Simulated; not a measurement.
**PHF2 (singlet): inputs that go wrong**

3 inputs are run for PHF2 (singlet) as typed; the log has to tell whether the result can be used and what must change.

Computed with an electronic-structure code, Gaussian basis. Level: the settings change from run to run.

18 further runs of the same task are left out: 6 for a known fault of the program, 3 that didn't finish, 9 set aside as unsound or not needed.

## Step 1: The system

The geometry is a PBE0/def2-TZVP stationary point (not a proven minimum).

4 atoms, charge 0, spin multiplicity 1.

Atoms are counted from 1 here; the program's logs count them from 0.

Bond lengths: F1–P2 1.587 Å, P2–F3 1.587 Å, P2–H4 1.434 Å. Angles: F1–P2–F3 99.3°, F1–P2–H4 95.5°, F3–P2–H4 95.5°.

## Step 2: Attempt 1

in.yaml

```yaml
crystal:
  periodic: [false, false, false]
  atoms:
    - {symbol: F, position_ang: [0.046705, 0.470913, 1.208966]}
    - {symbol: P, position_ang: [-0.098795, -0.546595, 0.000000]}
    - {symbol: F, position_ang: [0.046705, 0.470913, -1.208966]}
    - {symbol: H, position_ang: [1.275275, -0.955519, 0.000000]}
basis:
  gaussian: {orbitals: "6-31++G**"}
correlation: {active_space: {ras: {orbitals: [10, 0, 50], electrons: 17, max_holes: 2, max_particles: 2}, fixed_orbitals: true}}
```

On the command line:

```console
$ dft run in.yaml --threads 1 --pin off --events-out ev --progress --plain --max-ram 2393MiB
```

What it wrote:

```text
Functional definition: HF
  name "HF"
  cite "Fock, Z. Phys. 61, 126 (1930) doi:10.1007/BF01340294"
  parent pbe
  exchange = exact_x
  correlation = 0
557 factors; integrals over basis functions are off by at most 1.1e-3 eV
mean field evaluation 1: about -14698.5555 eV, gradient 3.1e1 eV
mean field evaluation 2: about -14698.5911 eV, gradient 3.1e1 eV
mean field evaluation 4: about -14700.3844 eV, gradient 2.2e0 eV
mean field evaluation 8: about -14700.4033 eV, gradient 1.3e-1 eV
mean field -14700.40349847 eV, -540.2298642774 hartree, gradient 8.2e-6 eV, S^2 0.000000; 0 other end points of the search recorded, 0 dependent functions left out
reference -14700.40349847 eV, -540.2298642774 hartree; 17, 17 occupied and 50, 50 virtual orbitals, 557 factors
Error: 17 electrons in 60 orbitals form no window around the highest filled level of the reference
```

It took 0.3 s on 1 thread of Arm Neoverse V2, shared host.

Diagnosis: The run stopped with an error. The electron count of the restricted space is wrong. To mend it, count the correlated electrons again.

## Step 3: Attempt 2

in.yaml

```yaml
crystal:
  periodic: [false, false, false]
  atoms:
    - {symbol: F, position_ang: [0.046705, 0.470913, 1.208966]}
    - {symbol: P, position_ang: [-0.098795, -0.546595, 0.000000]}
    - {symbol: F, position_ang: [0.046705, 0.470913, -1.208966]}
    - {symbol: H, position_ang: [1.275275, -0.955519, 0.000000]}
basis:
  gaussian: {orbitals: STO-3G}
correlation: {active_space: {ras: {orbitals: [10, 0, 3], electrons: 17, max_holes: 2, max_particles: 2}, fixed_orbitals: true}}
scf: {lower_state_search: off}
output: {forces: true}
```

Launched as before.

What it wrote:

```text
Functional definition: HF
  name "HF"
  cite "Fock, Z. Phys. 61, 126 (1930) doi:10.1007/BF01340294"
  parent pbe
  exchange = exact_x
  correlation = 0
these checks for a lower state are left out or cut short: starts, cluster_reference, orbital_swaps, neighbouring_geometries, increment
252 factors; integrals over basis functions are off by at most 1.6e-5 eV
mean field evaluation 1: about -14516.3436 eV, gradient 2.1e1 eV
mean field evaluation 2: about -14516.4212 eV, gradient 2.1e1 eV
mean field evaluation 4: about -14518.5074 eV, gradient 1.3e0 eV
mean field evaluation 8: about -14518.5202 eV, gradient 3.0e-6 eV
mean field -14518.52021852 eV, -533.5457770242 hartree, gradient 2.4e-6 eV, S^2 0.000000; 0 other end points of the search recorded, 0 dependent functions left out
reference -14518.52021852 eV, -533.5457770242 hartree; 17, 17 occupied and 3, 3 virtual orbitals, 252 factors
Error: 17 electrons in 13 orbitals form no window around the highest filled level of the reference
```

It took 0.09 s on 1 thread of Arm Neoverse V2, shared host.

What is wrong: The run stopped with an error. The electron count of the restricted space is wrong. Cure: count the correlated electrons again.

## Step 4: Attempt 3

in.yaml

```yaml
crystal:
  periodic: [false, false, false]
  atoms:
    - {symbol: F, position_ang: [0.046705, 0.470913, 1.208966]}
    - {symbol: P, position_ang: [-0.098795, -0.546595, 0.000000]}
    - {symbol: F, position_ang: [0.046705, 0.470913, -1.208966]}
    - {symbol: H, position_ang: [1.275275, -0.955519, 0.000000]}
basis:
  gaussian: {orbitals: def2-SVP}
correlation: {active_space: {ras: {orbitals: [10, 0, 34], electrons: 17, max_holes: 2, max_particles: 2}, fixed_orbitals: true}}
scf: {lower_state_search: full}
output: {forces: true}
```

Same command.

What it wrote:

```text
Functional definition: HF
  name "HF"
  cite "Fock, Z. Phys. 61, 126 (1930) doi:10.1007/BF01340294"
  parent pbe
  exchange = exact_x
  correlation = 0
469 factors; integrals over basis functions are off by at most 9.9e-4 eV
mean field evaluation 1: about -14691.2774 eV, gradient 3.0e1 eV
mean field evaluation 2: about -14691.3057 eV, gradient 3.0e1 eV
mean field evaluation 4: about -14693.0036 eV, gradient 2.0e0 eV
mean field evaluation 8: about -14693.0204 eV, gradient 1.1e-1 eV
mean field -14693.02049635 eV, -539.9585439540 hartree, gradient 8.6e-7 eV, S^2 0.000000; 0 other end points of the search recorded, 0 dependent functions left out
reference -14693.02049635 eV, -539.9585439540 hartree; 17, 17 occupied and 34, 34 virtual orbitals, 469 factors
Error: 17 electrons in 44 orbitals form no window around the highest filled level of the reference
```

Wall time 0.18 s (1 thread of Arm Neoverse V2, shared host).

Diagnosis: The run stopped with an error. The electron count of the restricted space is wrong. To mend it, count the correlated electrons again.

## Step 5: How the runs ended

```
attempt           level                ended                                                cause    time
      1  CISD/6-31++G**  stopped by an error  the electron count of the restricted space is wrong   0.3 s
      2     CISD/STO-3G  stopped by an error  the electron count of the restricted space is wrong  0.09 s
      3   CISD/def2-SVP  stopped by an error  the electron count of the restricted space is wrong  0.18 s
```

3 stopped by an error.
